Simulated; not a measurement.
Rock-salt RbI, treated with Hartree–Fock (PAW).

Numerical settings: plane-wave cutoff 460 eV, 6×6×6 k mesh, Fermi–Dirac smearing 0.01 eV, scalar-relativistic PAW data made under PBE.

Equation-of-state points:

```csv
V (Å³/atom),E − E_lowest (meV/atom),P (GPa)
55.654,4.08,0.465
56.470,2.09,0.322
57.119,1.00,0.217
58.584,0.00,0.004
60.048,0.81,-0.179
61.513,3.17,-0.336
```

Question: What bulk modulus B0 and pressure derivative B′ does a third-order Birch–Murnaghan fit give?

Answer: V0 = 58.623 Å³/atom, B0 = 7.84 GPa, B′ = 4.9 (fit to the energies at full precision).

Measured, for comparison: bulk modulus 13.1 GPa (4 K, zero-point motion not removed; as tabulated in Doll and Stoll (1998), arXiv:cond-mat/9801031); equilibrium volume per atom 47.89 Å³/atom (low temperature, zero-point motion not removed; as tabulated in Doll and Stoll (1998), arXiv:cond-mat/9801031). Computed (rounded) less measured: bulk modulus -40 %, equilibrium volume per atom +22.4 %.

Note: the cell is over a tenth larger than the published one (another phase or state, or a fault of the published cell, is possible).

Spin–orbit coupling is not included.

The computed numbers hold no vibrational or temperature effects.

The result took roughly 13 core-minutes.
